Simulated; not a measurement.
bcc Na, treated with LC-ωPBE (plane waves, PAW).

Settings: plane-wave cutoff 460 eV, 10×10×10 k mesh, Fermi–Dirac smearing 0.05 eV, scalar-relativistic PAW data made under PBE.

Computed at the level's own relaxed cell.

What does this level give for the volume per atom, bulk modulus B0, lattice constant a and pressure derivative B′ of the bulk modulus?


- volume per atom: 38.93 Å³/atom
- bulk modulus B0: 7.20 GPa
- lattice constant a: 4.270 Å
- pressure derivative B′ of the bulk modulus: 3.5

Measured, for comparison: equilibrium volume per atom 37.42 Å³/atom (static lattice: zero-point anharmonic expansion removed; as tabulated in Mejia-Rodriguez and Trickey (2018), arXiv:1807.09216); bulk modulus 7.9 GPa (0 K value with the zero-point phonon effect removed, our sources range from 7.63 to 7.91; as tabulated in Mejia-Rodriguez and Trickey (2018), arXiv:1807.09216); lattice constant a 4.214 Å (static lattice: zero-point anharmonic expansion removed, our sources range from 4.207 to 4.214; as tabulated in Mejia-Rodriguez and Trickey (2018), arXiv:1807.09216). Computed (rounded) less measured: equilibrium volume per atom +4.0 %, bulk modulus -9 % (-6 % to -9 % over the range), lattice constant a +1.3 % (+1.3 % to +1.5 % over the range).

Static lattice: no zero-point or thermal effects.

Cost on a shared machine: roughly 10 core-minutes.
